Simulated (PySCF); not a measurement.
All values below come from PySCF with PBE0-D4/def2-TZVP.

```python
import json, numpy as np
from pyscf import gto, dft
from fastk import lowrank_exchange
atoms = """
O      0.486538    -0.000003    -0.000002
H     -0.486538     0.000003     0.000002
"""
def scf(charge, spin, dm0=None):
    mol = gto.M(atom=atoms, basis='def2-tzvp', ecp={}, charge=charge, spin=spin, verbose=4, max_memory=3780)
    mf = dft.KS(mol, xc='pbe0').density_fit(auxbasis="def2-universal-jkfit")
    mf.disp = 'd4'
    mf.grids.level = 3
    mf.conv_tol = 1e-8
    mf.max_cycle = 60
    mf.kernel(dm0)
    if not mf.converged:
        mf = mf.newton().run(mf.mo_coeff, mf.mo_occ).undo_soscf()
    return mf
mf = scf(0, 1)
lowrank_exchange(mf)  # same exchange matrices as the stock routine, built faster for response steps
mo, _, stable, _ = mf.stability(return_status=True)
if not stable:
    mf.kernel(mf.make_rdm1(mo, mf.mo_occ))
e, occ = np.ravel(mf.mo_energy), np.ravel(mf.mo_occ)
ev = 27.211386245988
occupied, empty = np.sort(e[occ > 0]) * ev, np.sort(e[occ == 0]) * ev
print("highest occupied levels (eV):", np.round(occupied[-6:], 3))
print("lowest empty levels (eV):", np.round(empty[:6], 3))
res = dict(converged=bool(mf.converged), energy=mf.e_tot, dispersion=float(mf.get_dispersion()) if mf.do_disp() else 0.0, nlc=bool(mf.do_nlc()), nao=mf.mol.nao, cycles=mf.cycles,
           occupied=occupied[-8:].tolist(), empty=empty[:8].tolist(), dipole=mf.dip_moment().tolist(), s2=float(mf.spin_square()[0]),
           mulliken=mf.mulliken_pop(verbose=3)[1].tolist(), meta_lowdin=mf.mulliken_meta(verbose=3)[1].tolist())
res["spin_pop"] = mf.mulliken_spin_pop(verbose=3)[1].tolist()
json.dump(res, open("result.json", "w"))
```

Output (fastk is a local helper that only speeds up exchange builds; the second block of atomic charges is the meta-Löwdin one):

```
nuclear repulsion = 4.35055194788871
number of shells = 15
number of NR pGTOs = 54
number of NR cGTOs = 37
basis = def2-tzvp
ecp = {}

******** <class 'pyscf.df.df_jk.DFUKS'> ********
method = DFUKS
initial guess = minao
damping factor = 0
level_shift factor = 0
DIIS = <class 'pyscf.scf.diis.CDIIS'>
diis_start_cycle = 1
diis_space = 8
diis_damp = 0
SCF conv_tol = 1e-08
SCF conv_tol_grad = None
SCF max_cycles = 60
direct_scf = False
number electrons alpha = 5  beta = 4
XC library pyscf.dft.libxc version 7.1.2
    S. Lehtola, C. Steigemann, M. J. T. Oliveira, and M. A. L. Marques,  SoftwareX 7, 1–5 (2018)
XC functionals = pbe0
    C. Adamo and V. Barone,  J. Chem. Phys. 110, 6158 (1999)
    M. Ernzerhof and G. E. Scuseria,  J. Chem. Phys. 110, 5029 (1999)
radial grids:
    Treutler-Ahlrichs [JCP 102, 346 (1995); DOI:10.1063/1.469408] (M4) radial grids

becke partition: Becke, JCP 88, 2547 (1988); DOI:10.1063/1.454033
grids dens level: 3
symmetrized grids: False
small_rho_cutoff = 0
tot grids = 23896
******** <class 'pyscf.df.df.DF'> ********
auxbasis = def2-universal-jkfit
Calc dispersion correction with DFTD4.
Parameters: xc=pbe0, atm=True
init E= -75.5498705526061
  alpha nocc = 5  HOMO = -0.392239240644146  LUMO = 0.0273919923666597

WARN: beta  nocc = 4  HOMO -0.392239240644155 >= LUMO -0.392239240644146

WARN: HOMO -0.392239240644146 >= LUMO -0.392239240644146

cycle= 1 E= -75.6651053651234  delta_E= -0.115  |g|= 0.226  |ddm|= 0.636
  alpha nocc = 5  HOMO = -0.29851997486962  LUMO = 0.0457222241107829
  beta  nocc = 4  HOMO = -0.273429466076564  LUMO = -0.102760159721562
  HOMO = -0.273429466077  LUMO = -0.102760159722  gap/eV = 4.64415
cycle= 2 E= -75.6664192152124  delta_E= -0.00131  |g|= 0.231  |ddm|= 0.273
  alpha nocc = 5  HOMO = -0.36823021398488  LUMO = 0.0409950119520275
  beta  nocc = 4  HOMO = -0.342547459069728  LUMO = -0.163559763615226
  HOMO = -0.34254745907  LUMO = -0.163559763615  gap/eV = 4.87050
cycle= 3 E= -75.6853873398648  delta_E= -0.019  |g|= 0.0251  |ddm|= 0.139
  alpha nocc = 5  HOMO = -0.359918879111746  LUMO = 0.0456806334105551
  beta  nocc = 4  HOMO = -0.334045059320339  LUMO = -0.151370167750507
  HOMO = -0.33404505932  LUMO = -0.151370167751  gap/eV = 4.97084
cycle= 4 E= -75.6856107598998  delta_E= -0.000223  |g|= 0.00496  |ddm|= 0.0132
  alpha nocc = 5  HOMO = -0.360810426497984  LUMO = 0.0447743783592358
  beta  nocc = 4  HOMO = -0.334474147691466  LUMO = -0.151112809493213
  HOMO = -0.334474147691  LUMO = -0.151112809493  gap/eV = 4.98952
cycle= 5 E= -75.6856229585459  delta_E= -1.22e-05  |g|= 0.000895  |ddm|= 0.00363
  alpha nocc = 5  HOMO = -0.360797239584478  LUMO = 0.0447511408409369
  beta  nocc = 4  HOMO = -0.334134153432508  LUMO = -0.150876343275279
  HOMO = -0.334134153433  LUMO = -0.150876343275  gap/eV = 4.98670
cycle= 6 E= -75.6856238924424  delta_E= -9.34e-07  |g|= 0.000242  |ddm|= 0.00119
  alpha nocc = 5  HOMO = -0.360877126347503  LUMO = 0.0447350956587584
  beta  nocc = 4  HOMO = -0.334105789275981  LUMO = -0.150886464330334
  HOMO = -0.334105789276  LUMO = -0.15088646433  gap/eV = 4.98565
cycle= 7 E= -75.6856239765446  delta_E= -8.41e-08  |g|= 3.32e-05  |ddm|= 0.000446
  alpha nocc = 5  HOMO = -0.360877836511463  LUMO = 0.0447272190921311
  beta  nocc = 4  HOMO = -0.334104504275437  LUMO = -0.150885816904434
  HOMO = -0.334104504275  LUMO = -0.150885816904  gap/eV = 4.98563
cycle= 8 E= -75.6856239782276  delta_E= -1.68e-09  |g|= 5.27e-06  |ddm|= 6.94e-05
  alpha nocc = 5  HOMO = -0.360876958019261  LUMO = 0.0447273935277934
  beta  nocc = 4  HOMO = -0.334105814675283  LUMO = -0.150886032320429
  HOMO = -0.334105814675  LUMO = -0.15088603232  gap/eV = 4.98566
Extra cycle  E= -75.6856239782595  delta_E= -3.2e-11  |g|= 2.33e-06  |ddm|= 6.83e-06
converged SCF energy = -75.6856239782595  <S^2> = 0.75259945  2S+1 = 2.0025978
uhf_internal: lowest eigs of H = [4.54468087e-05 2.98953234e-01 5.48762915e-01]
<class 'pyscf.df.df_jk.DFUKS'> wavefunction is stable in the internal stability analysis
highest occupied levels (eV): [-26.419 -13.468 -12.733 -11.978  -9.82   -9.091]
lowest empty levels (eV): [-4.106  1.016  1.217 10.451 10.701 10.942]
Calc dispersion correction with DFTD4.
Parameters: xc=pbe0, atm=True
Dipole moment(X, Y, Z, Debye): -1.76877,  0.00001,  0.00001
 ** Mulliken atomic charges   ( Nelec_alpha | Nelec_beta ) **
charge of  0O =     -0.31995  (     4.67261      3.64734 )
charge of  1H =      0.31995  (     0.32739      0.35266 )
 ** Mulliken pop alpha/beta on meta-lowdin orthogonal AOs **
 ** Mulliken atomic charges   ( Nelec_alpha | Nelec_beta ) **
charge of  0O =     -0.34926  (     4.68761      3.66164 )
charge of  1H =      0.34926  (     0.31239      0.33836 )
 ** Mulliken Spin Density (per atom)  **
spin density of  0 O =      1.02527
spin density of  1 H =     -0.02527
```

Cost: roughly 6 core-seconds.
